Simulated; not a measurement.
## Formation enthalpy of zinc-blende HgTe: levels of theory against measurement

Reference value: -0.22 eV/atom (measured, 298 K, no zero-point or thermal correction, our sources range from -0.220 to -0.167; as tabulated in Zhang et al. (2018), doi:10.1038/s41524-018-0065-z).

```tsv
level (code)	value (eV/atom)	difference (eV/atom)
LDA	-0.136	+0.084
PBE	-0.168	+0.052
PBE-D3(BJ)	-0.091	+0.129
r²SCAN	-0.197	+0.023
PBE0	-0.296	-0.076
```

The levels aren't ranked against this reference (sources at odds).

The measured value isn't corrected to a static lattice, so vibrations enter the comparison.  Density-functional levels without +SOC have no spin–orbit coupling, which shifts binding energies of heavy elements. LDA, PBE, PBE-D3(BJ), r²SCAN, PBE0: an element's reference phase differs from the standard state of thermochemical tables. PBE0: exact exchange on metals is sensitive to the k mesh and can open a false gap. Values are at the level's own relaxed cell; PBE0 at the r²SCAN cell. The program's density-functional and Hartree–Fock values are scalar-relativistic unless marked +SOC, with PAW data made under PBE.

Differences are worked out from the printed values.

The program is a code for electronic structure.
